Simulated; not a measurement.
Results of r²SCAN (PAW) for fcc Pb.

Numerical settings: plane-wave cutoff 600 eV, 22×22×22 k mesh, Fermi–Dirac smearing of a width set by the program, scalar-relativistic PAW data made under PBE.

Computed at the level's own relaxed cell.

```
CELL_PARAMETERS angstrom
      0.00000     2.49689     2.49689
      2.49689     0.00000     2.49689
      2.49689     2.49689     0.00000
ATOMIC_POSITIONS crystal
  Pb 0.00000 0.00000 0.00000
```

Q: Give the elastic tensor (Voigt notation, GPa, ions relaxed, in the Cartesian axes of the cell as printed).

A: 
```
   50.5    40.9    40.9     0.0     0.0     0.0
   40.9    50.5    40.9     0.0     0.0     0.0
   40.9    40.9    50.5     0.0     0.0     0.0
    0.0     0.0     0.0    17.1     0.0     0.0
    0.0     0.0     0.0     0.0    17.1     0.0
    0.0     0.0     0.0     0.0     0.0    17.1
```

Measured, for comparison: elastic constant C11 50 GPa, elastic constant C12 42 GPa, elastic constant C44 15 GPa (temperature not stated, not corrected to a static lattice; as tabulated in Brink et al. (2023), arXiv:2211.14170). Computed (rounded) less measured: elastic constant C11 +1 %, elastic constant C12 -3 %, elastic constant C44 +14 %.

Spin–orbit coupling is not included; it can shift volumes and moduli of such heavy elements.

The computed numbers hold no vibrational or temperature effects.
